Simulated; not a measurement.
# SiCN (quartet): correlated methods under varied settings at a displaced geometry (v2)

Aim: run SiCN (quartet) at one geometry under a spread of methods and options, and see what each costs and gives.

Program: an electronic-structure code, Gaussian basis. Level of theory: the settings change from run to run. These are calculated values, not measurements.

23 further runs of the same task are left out: 8 for a known fault of the program, 4 that didn't finish, 11 set aside as unsound or not needed. Runs told in other sessions of the task aren't counted.

## Step 1: The system

The geometry is a PBE0/def2-TZVP stationary point (not a proven minimum) with its atoms shifted at random (size 0.100 Å).

3 atoms, charge 0, spin multiplicity 4.

Atoms are counted from 1 here; the program's logs count them from 0.

Bond lengths: C1–N2 1.204 Å, N2–Si3 1.702 Å. Angles: C1–N2–Si3 169.4°.

## Step 2: BCCD(T)/STO-3G

in.yaml reads:

```yaml
crystal:
  periodic: [false, false, false]
  atoms:
    - {symbol: C, position_ang: [0.084376, 0.005225, -1.361802]}
    - {symbol: N, position_ang: [-0.080498, 0.013599, -0.169109]}
    - {symbol: Si, position_ang: [-0.003878, -0.018825, 1.530911]}
basis:
  gaussian: {orbitals: STO-3G}
magnetization: {spin_polarized: true, initial_magnetization: 3}
hamiltonian: {xc: {name: PBE}}
correlation: {method: bccd_t, electrons: valence}
```

Started as:

```console
dft run in.yaml --threads 1 --pin off --events-out ev --progress --plain --max-ram 2393MiB
```

Output (excerpt; [...] marks lines left out):

```text
Functional definition: PBE
  name "PBE"
  cite "Perdew, Burke & Ernzerhof, Phys. Rev. Lett. 77, 3865 (1996) doi:10.1103/PhysRevLett.77.3865"
  parent pbe
[...]
228 factors; integrals over basis functions are off by at most 2.2e-5 eV
[...]
mean field -10266.48887354 eV, -377.2865072264 hartree, gradient 1.8e-6 eV, S^2 3.771829; 4 other end points of the search recorded, 0 dependent functions left out
7 core orbitals not correlated: weight in the atoms' cores, before any rotation towards them, 0.999 or more for the frozen orbitals, at most 0.000 for the correlated occupied ones
reference -10244.37794503 eV, -376.4739455912 hartree; 8, 5 occupied and 4, 7 virtual orbitals, 228 factors
second order -6.00944561 eV of doubles, -0.36500873 eV of singles
cycle   1  -5.25630960 eV  change    -1.0e0 eV  update   9.5e-2
[...]
cycle  23  -6.20806632 eV  change    1.3e-6 eV  update   3.2e-6
perturbative correction -0.22795952 eV, -0.0083773578 hartree
WARN: the results are in doubt because among natural orbitals full CI differs from the method by -0.093 eV
Total energy: -10250.81397088 eV, -376.7104651784 hartree
In doubt: among natural orbitals full CI differs from the method by -0.093 eV
```

It took 1.7 s on 1 thread of Arm Neoverse V2, shared host.

From the report: ⟨S²⟩ of the determinant 3.772 (pure quartet: 3.75); correlation -6.4360 eV; largest double amplitude 0.13. Mind the lines of doubt at the end of the log.

## Step 3: HF (ROHF)/cc-pVDZ

in.yaml reads:

```yaml
crystal:
  periodic: [false, false, false]
  atoms:
    - {symbol: C, position_ang: [0.084376, 0.005225, -1.361802]}
    - {symbol: N, position_ang: [-0.080498, 0.013599, -0.169109]}
    - {symbol: Si, position_ang: [-0.003878, -0.018825, 1.530911]}
basis:
  gaussian: {orbitals: cc-pVDZ, point_charges: [{charge: 1.00, position_ang: [3.663, -0.404, 0.998]}]}
magnetization: {spin_polarized: false, initial_magnetization: 3}
hamiltonian: {xc: hf, pseudopotentials: {relativity: scalar}}
output: {orbitals: {seedname: orbitals}}
```

Same command.

Output:

```text
Functional definition: HF
  name "HF"
  cite "Fock, Z. Phys. 61, 126 (1930) doi:10.1007/BF01340294"
  parent pbe
  exchange = exact_x
  correlation = 0
456 factors; integrals over basis functions are off by at most 1.0e-3 eV
mean field evaluation 1: about -10383.1148 eV, gradient 1.6e1 eV
mean field evaluation 2: about -10383.1200 eV, gradient 1.6e1 eV
mean field evaluation 4: about -10384.8114 eV, gradient 4.4e0 eV
mean field evaluation 8: about -10386.4790 eV, gradient 9.5e-1 eV
mean field evaluation 16: about -10380.1361 eV, gradient 2.5e1 eV
mean field evaluation 32: about -10380.9115 eV, gradient 2.1e1 eV
mean field evaluation 64: about -10383.2893 eV, gradient 3.8e0 eV
mean field evaluation 96: about -10384.9181 eV, gradient 1.5e-2 eV
mean field -10386.49587134 eV, -381.6966830520 hartree, gradient 4.2e-5 eV, S^2 3.750000; 2 other end points of the search recorded, 0 dependent functions left out
reference -10386.49587134 eV, -381.6966830520 hartree; 15, 12 occupied and 31, 34 virtual orbitals, 456 factors
Total energy: -10386.49587134 eV, -381.6966830520 hartree
Relativity: scalar
```

Wall time 0.69 s (1 thread of Arm Neoverse V2, shared host).

## Step 4: NEVPT2(5,4)/STO-3G

in.yaml reads:

```yaml
crystal:
  periodic: [false, false, false]
  atoms:
    - {symbol: C, position_ang: [0.084376, 0.005225, -1.361802]}
    - {symbol: N, position_ang: [-0.080498, 0.013599, -0.169109]}
    - {symbol: Si, position_ang: [-0.003878, -0.018825, 1.530911]}
basis:
  gaussian: {orbitals: STO-3G, point_charges: [{charge: 1.00, position_ang: [3.962, -0.283, 0.412]}]}
magnetization: {spin_polarized: false, initial_magnetization: 3}
hamiltonian: {pseudopotentials: {relativity: scalar}}
correlation: {method: sc_nevpt2, electrons: outside_noble_gas, active_space: {window: {electrons: 5, orbitals: 4}, states: [{multiplicity: 4, weights: [0.5, 0.5, 0.5]}], root: 2}}
accuracy: high
```

Same command.

Output (excerpt; [...] marks lines left out):

```text
Functional definition: HF
  name "HF"
  cite "Fock, Z. Phys. 61, 126 (1930) doi:10.1007/BF01340294"
  parent pbe
[...]
326 factors; integrals over basis functions are off by at most 3.1e-8 eV
[...]
mean field -10259.95421948 eV, -377.0463631190 hartree, gradient 3.3e-8 eV, S^2 3.750000; 0 other end points of the search recorded, 0 dependent functions left out
reference -10259.95421948 eV, -377.0463631190 hartree; 15, 12 occupied and 4, 7 virtual orbitals, 326 factors
state -10257.92972346 eV, -376.9719642625 hartree
state -10256.32095302 eV, -376.9128430395 hartree
state -10251.89213065 eV, -376.7500868194 hartree
state -10257.92972346 eV, -376.9719642625 hartree; corrected -10264.46751453 eV, -377.2122236531 hartree
state -10256.32095302 eV, -376.9128430395 hartree; corrected -10262.80490973 eV, -377.1511240536 hartree
state -10251.89213065 eV, -376.7500868194 hartree; corrected -10257.32995540 eV, -376.9499231929 hartree
Total energy: -10257.32995540 eV, -376.9499231929 hartree
Relativity: scalar
```

It took 0.36 s on 1 thread of Arm Neoverse V2, shared host.

From the report: 4 determinants; active occupations (of the averaged states) 1.33, 1.33, 1.33, 1.00.

## Step 5: CCSDT(Q) on UHF/6-31G

in.yaml reads:

```yaml
crystal:
  periodic: [false, false, false]
  atoms:
    - {symbol: C, position_ang: [0.084376, 0.005225, -1.361802]}
    - {symbol: N, position_ang: [-0.080498, 0.013599, -0.169109]}
    - {symbol: Si, position_ang: [-0.003878, -0.018825, 1.530911]}
basis:
  gaussian: {orbitals: 6-31G, fitting: {mean_field: def2-universal-jkfit}}
magnetization: {spin_polarized: true, initial_magnetization: 3}
correlation: {method: ccsdt_q, electrons: outside_noble_gas, diis_vectors: 4}
```

Same command.

Output (excerpt; [...] marks lines left out):

```text
Functional definition: HF
  name "HF"
  cite "Fock, Z. Phys. 61, 126 (1930) doi:10.1007/BF01340294"
  parent pbe
[...]
280 factors; integrals over basis functions are off by at most 3.1e-3 eV
[...]
mean field -10368.39799771 eV, -381.0315984632 hartree, gradient 1.6e-6 eV, S^2 3.790733; 11 other end points of the search recorded, 0 dependent functions left out
determinant -10368.39799771 eV, -381.0315984632 hartree, with singles and doubles -10374.12385571 eV, -381.2420198636 hartree
determinant -10367.91208587 eV, -381.0137415326 hartree, with singles and doubles -10373.53895587 eV, -381.2205251909 hartree
determinant -10367.05055416 eV, -380.9820808262 hartree, with singles and doubles -10373.87699671 eV, -381.2329479626 hartree
determinant -10365.51511809 eV, -380.9256545913 hartree, with singles and doubles -10370.77407308 eV, -381.1189176224 hartree
determinant -10365.45943563 eV, -380.9236082988 hartree, with singles and doubles -10370.70890134 eV, -381.1165226054 hartree
determinant -10365.10281065 eV, -380.9105025722 hartree, with singles and doubles -10370.48884647 eV, -381.1084357378 hartree
determinant -10368.39799771 eV, -381.0315984632 hartree, with singles and doubles -10374.14315232 eV, -381.2427290009 hartree
determinant -10367.05055416 eV, -380.9820808262 hartree, with singles and doubles -10374.06456514 eV, -381.2398409755 hartree
7 core orbitals not correlated: weight in the atoms' cores, before any rotation towards them, 1.000 or more for the frozen orbitals, at most 0.000 for the correlated occupied ones
reference -10368.39799771 eV, -381.0315984632 hartree; 8, 5 occupied and 16, 19 virtual orbitals, 280 factors
second order -5.42121205 eV of doubles, -0.00000000 eV of singles
cycle   1  -5.27938376 eV  change    1.4e-1 eV  update   1.1e-1
[...]
cycle  27  -6.07149842 eV  change   -8.0e-7 eV  update   9.0e-7
perturbative correction -0.04318944 eV, -0.0015871828 hartree
Total energy: -10374.51268557 eV, -381.2563090974 hartree
```

Wall time 7 s (1 thread of Arm Neoverse V2, shared host).

From the report: ⟨S²⟩ of the determinant 3.791 (pure quartet: 3.75); correlation -6.1147 eV; T1 0.058; largest double amplitude 0.14.

## Step 6: CCSD on ROHF/def2-SVPD

in.yaml reads:

```yaml
crystal:
  periodic: [false, false, false]
  atoms:
    - {symbol: C, position_ang: [0.084376, 0.005225, -1.361802]}
    - {symbol: N, position_ang: [-0.080498, 0.013599, -0.169109]}
    - {symbol: Si, position_ang: [-0.003878, -0.018825, 1.530911]}
basis:
  gaussian: {orbitals: def2-SVPD}
magnetization: {spin_polarized: false, initial_magnetization: 3}
correlation: {method: ccsd, electrons: outside_noble_gas}
scf: {lower_state_search: full}
```

Same command.

Output (excerpt; [...] marks lines left out):

```text
Functional definition: HF
  name "HF"
  cite "Fock, Z. Phys. 61, 126 (1930) doi:10.1007/BF01340294"
  parent pbe
[...]
628 factors; integrals over basis functions are off by at most 1.2e-3 eV
[...]
mean field -10366.04588763 eV, -380.9451600121 hartree, gradient 2.1e-6 eV, S^2 3.750000; 10 other end points of the search recorded, 0 dependent functions left out
[...]
determinant -10366.04588763 eV, -380.9451600121 hartree, with singles and doubles -10374.99565863 eV, -381.2740580300 hartree
determinant -10364.20947654 eV, -380.8776731493 hartree, with singles and doubles -10374.29546182 eV, -381.2483262719 hartree
determinant -10364.19722416 eV, -380.8772228826 hartree, with singles and doubles -10374.29675545 eV, -381.2483738120 hartree
determinant -10363.51668974 eV, -380.8522137041 hartree, with singles and doubles -10374.53978490 eV, -381.2573049794 hartree
determinant -10362.78856191 eV, -380.8254554997 hartree, with singles and doubles -10371.90560335 eV, -381.1605005931 hartree
determinant -10362.69840092 eV, -380.8221421446 hartree, with singles and doubles -10371.92849848 eV, -381.1613419733 hartree
determinant -10366.04588763 eV, -380.9451600121 hartree, with singles and doubles -10375.00590126 eV, -381.2744344396 hartree
determinant -10363.51668974 eV, -380.8522137041 hartree, with singles and doubles -10374.79359075 eV, -381.2666321725 hartree
7 core orbitals not correlated: weight in the atoms' cores, before any rotation towards them, 1.000 or more for the frozen orbitals, at most 0.000 for the correlated occupied ones
reference -10366.04588763 eV, -380.9451600121 hartree; 8, 5 occupied and 49, 52 virtual orbitals, 628 factors
second order -8.47574001 eV of doubles, -0.01842574 eV of singles
cycle   1  -8.96001958 eV  change   -6.0e-6 eV  update   4.1e-6
Total energy: -10375.00590721 eV, -381.2744346585 hartree
```

It took 13 s on 1 thread of Arm Neoverse V2, shared host.

From the report: correlation -8.9600 eV; T1 0.035; largest double amplitude 0.05.

## Step 7: CASSCF(3,6)/def2-SVP

Edit in.yaml of step 6 so:

```diff
@@ -7,5 +7,6 @@
 basis:
-  gaussian: {orbitals: def2-SVPD}
+  gaussian: {orbitals: def2-SVP}
 magnetization: {spin_polarized: false, initial_magnetization: 3}
-correlation: {method: ccsd, electrons: outside_noble_gas}
-scf: {lower_state_search: full}
+correlation: {active_space: {window: {electrons: 3, orbitals: 6}}}
+scf: {lower_state_search: light}
+output: {forces: true}
```

Same command.

Output (excerpt; [...] marks lines left out):

```text
Functional definition: HF
  name "HF"
  cite "Fock, Z. Phys. 61, 126 (1930) doi:10.1007/BF01340294"
  parent pbe
[...]
454 factors; integrals over basis functions are off by at most 1.1e-3 eV
[...]
mean field -10365.86700496 eV, -380.9385861954 hartree, gradient 1.7e-6 eV, S^2 3.750000; 3 other end points of the search recorded, 0 dependent functions left out
reference -10365.86700496 eV, -380.9385861954 hartree; 15, 12 occupied and 31, 34 virtual orbitals, 454 factors
state -10365.99929779 eV, -380.9434478671 hartree
[...]
Total energy: -10365.99929779 eV, -380.9434478671 hartree
Atom 0 at     0.084376     0.005225    -1.361802 Å, force    -0.801296     0.055473     4.629227 eV/Å
Atom 1 at    -0.080498     0.013599    -0.169109 Å, force     0.880661    -0.057265    -5.380200 eV/Å
Atom 2 at    -0.003878    -0.018825     1.530911 Å, force    -0.079364     0.001793     0.750973 eV/Å
Dipole moment:     0.007573    -0.009622     0.675036 e Å
```

Run time: 2.5 s. Hardware: 1 thread of Arm Neoverse V2, shared host.

From the report: 20 determinants; active occupations 1.00, 1.00, 1.00, 0.00, 0.00, 0.00.

## Step 8: MP2 on ROHF/6-31G

in.yaml reads:

```yaml
crystal:
  periodic: [false, false, false]
  atoms:
    - {symbol: C, position_ang: [0.084376, 0.005225, -1.361802]}
    - {symbol: N, position_ang: [-0.080498, 0.013599, -0.169109]}
    - {symbol: Si, position_ang: [-0.003878, -0.018825, 1.530911]}
basis:
  gaussian: {orbitals: 6-31G}
magnetization: {spin_polarized: false, initial_magnetization: 3}
hamiltonian: {pseudopotentials: {relativity: none}}
correlation: {method: mp2, electrons: valence}
output: {forces: true}
```

Launched as before.

Output (excerpt; [...] marks lines left out):

```text
Functional definition: HF
  name "HF"
  cite "Fock, Z. Phys. 61, 126 (1930) doi:10.1007/BF01340294"
  parent pbe
[...]
399 factors; integrals over basis functions are off by at most 1.8e-4 eV
[...]
mean field -10368.32390516 eV, -381.0288756122 hartree, gradient 3.3e-6 eV, S^2 3.750000; 1 other end points of the search recorded, 0 dependent functions left out
[...]
7 core orbitals not correlated: weight in the atoms' cores, before any rotation towards them, 1.000 or more for the frozen orbitals, at most 0.000 for the correlated occupied ones
reference -10368.32390516 eV, -381.0288756122 hartree; 8, 5 occupied and 16, 19 virtual orbitals, 399 factors
second order -5.51945052 eV of doubles, -0.02354091 eV of singles
[...]
Total energy: -10373.86689659 eV, -381.2325767900 hartree
Atom 0 at     0.084376     0.005225    -1.361802 Å, force    -0.082411     0.023222    -0.907868 eV/Å
Atom 1 at    -0.080498     0.013599    -0.169109 Å, force     0.109258     0.006380    -1.732880 eV/Å
Atom 2 at    -0.003878    -0.018825     1.530911 Å, force    -0.026847    -0.029602     2.640748 eV/Å
Dipole moment:     0.006055    -0.011490     0.839703 e Å
```

It took 0.6 s on 1 thread of Arm Neoverse V2, shared host.

## Step 9: HF (UHF)/6-31G

in.yaml reads:

```yaml
crystal:
  periodic: [false, false, false]
  atoms:
    - {symbol: C, position_ang: [0.084376, 0.005225, -1.361802]}
    - {symbol: N, position_ang: [-0.080498, 0.013599, -0.169109]}
    - {symbol: Si, position_ang: [-0.003878, -0.018825, 1.530911]}
basis:
  gaussian: {orbitals: 6-31G}
magnetization: {spin_polarized: true, initial_magnetization: 3}
hamiltonian: {xc: hf}
output: {orbitals: {seedname: orbitals}}
```

Same command.

Output:

```text
Functional definition: HF
  name "HF"
  cite "Fock, Z. Phys. 61, 126 (1930) doi:10.1007/BF01340294"
  parent pbe
  exchange = exact_x
  correlation = 0
399 factors; integrals over basis functions are off by at most 1.8e-4 eV
mean field evaluation 1: about -10364.2696 eV, gradient 1.3e1 eV
mean field evaluation 2: about -10364.4966 eV, gradient 1.3e1 eV
mean field evaluation 4: about -10366.4271 eV, gradient 3.7e0 eV
mean field evaluation 8: about -10367.1596 eV, gradient 2.7e0 eV
mean field evaluation 16: about -10368.3991 eV, gradient 1.8e-2 eV
mean field evaluation 32: about -10365.7880 eV, gradient 1.1e1 eV
mean field evaluation 64: about -10364.9311 eV, gradient 2.3e0 eV
mean field -10368.39913940 eV, -381.0316404197 hartree, gradient 3.3e-5 eV, S^2 3.790687; 3 other end points of the search recorded, 0 dependent functions left out
reference -10368.39913940 eV, -381.0316404197 hartree; 15, 12 occupied and 16, 19 virtual orbitals, 399 factors
Total energy: -10368.39913940 eV, -381.0316404197 hartree
```

Wall time 0.33 s (1 thread of Arm Neoverse V2, shared host).

From the report: ⟨S²⟩ of the determinant 3.791 (pure quartet: 3.75).

## Step 10: CCSD on UHF/cc-pVDZ

Edit in.yaml of step 9 so:

```diff
@@ -7,5 +7,6 @@
 basis:
-  gaussian: {orbitals: 6-31G}
+  gaussian: {orbitals: cc-pVDZ}
 magnetization: {spin_polarized: true, initial_magnetization: 3}
-hamiltonian: {xc: hf}
-output: {orbitals: {seedname: orbitals}}
+correlation: {method: ccsd, electrons: valence}
+scf: {lower_state_search: full}
+output: {forces: true}
```

Launched as before.

Output (excerpt; [...] marks lines left out):

```text
Functional definition: HF
  name "HF"
  cite "Fock, Z. Phys. 61, 126 (1930) doi:10.1007/BF01340294"
  parent pbe
[...]
456 factors; integrals over basis functions are off by at most 1.0e-3 eV
[...]
mean field -10370.61836556 eV, -381.1131954768 hartree, gradient 2.8e-6 eV, S^2 3.782238; 16 other end points of the search recorded, 0 dependent functions left out
determinant -10370.61836556 eV, -381.1131954768 hartree, with singles and doubles -10379.21586555 eV, -381.4291477736 hartree
determinant -10369.86937606 eV, -381.0856706204 hartree, with singles and doubles -10378.55945372 eV, -381.4050250839 hartree
determinant -10368.98537507 eV, -381.0531841831 hartree, with singles and doubles -10378.88142697 eV, -381.4168573828 hartree
determinant -10367.94542448 eV, -381.0149667039 hartree, with singles and doubles -10377.80032745 eV, -381.3771277080 hartree
[...]
determinant -10368.98537507 eV, -381.0531841831 hartree, with singles and doubles -10379.07210740 eV, -381.4238647593 hartree
7 core orbitals not correlated: weight in the atoms' cores, before any rotation towards them, 1.000 or more for the frozen orbitals, at most 0.000 for the correlated occupied ones
reference -10370.61836556 eV, -381.1131954768 hartree; 8, 5 occupied and 31, 34 virtual orbitals, 456 factors
second order -8.07399535 eV of doubles, -0.00000000 eV of singles
cycle   1  -8.61157985 eV  change   -3.4e-6 eV  update   3.7e-6
[...]
cycle   4  -8.61157975 eV  change    4.1e-7 eV  update   5.8e-7
[...]
Total energy: -10379.22994532 eV, -381.4296651957 hartree
Atom 0 at     0.084376     0.005225    -1.361802 Å, force    -0.212049     0.025435     0.375308 eV/Å
Atom 1 at    -0.080498     0.013599    -0.169109 Å, force     0.259788    -0.014080    -1.809331 eV/Å
Atom 2 at    -0.003878    -0.018825     1.530911 Å, force    -0.047739    -0.011355     1.434024 eV/Å
Dipole moment:     0.000421    -0.008187     0.642079 e Å
```

Wall time 9 s (1 thread of Arm Neoverse V2, shared host).

From the report: ⟨S²⟩ of the determinant 3.782 (pure quartet: 3.75); correlation -8.6116 eV; T1 0.037; largest double amplitude 0.07.

## Step 11: All runs side by side

 † marks a result that the program doubts.

| level | correlated | functions | energy (eV) | time |
| --- | --- | --- | --- | --- |
| BCCD(T)/STO-3G (on PBE orbitals) † | valence | 19 | -10250.8140 | 1.7 s |
| HF (ROHF)/cc-pVDZ (beside a point charge, relativity set) |  | 46 | -10386.4959 | 0.69 s |
| NEVPT2(5,4)/STO-3G (excited root 2 of an average, beside a point charge, relativity set) | outside noble gas | 19 | -10257.3300 | 0.36 s |
| CCSDT(Q) on UHF/6-31G | outside noble gas | 31 | -10374.5127 | 7 s |
| CCSD on ROHF/def2-SVPD | outside noble gas | 64 | -10375.0059 | 13 s |
| CASSCF(3,6)/def2-SVP |  | 46 | -10365.9993 | 2.5 s |
| MP2 on ROHF/6-31G | valence | 31 | -10373.8669 | 0.6 s |
| HF (UHF)/6-31G |  | 31 | -10368.3991 | 0.33 s |
| CCSD on UHF/cc-pVDZ | valence | 46 | -10379.2299 | 9 s |

## Step 12: Outcome

| quantity | value |
| --- | --- |
| runs | 9 |
| quickest | HF (UHF)/6-31G, 0.33 s |
| slowest | CCSD on ROHF/def2-SVPD, 13 s |

Total energies in different bases, with other cores or another treatment of relativity can't be set against each other. CCSD on ROHF/def2-SVPD took 38 times as long as HF (UHF)/6-31G; the jobs differ in more than the method.
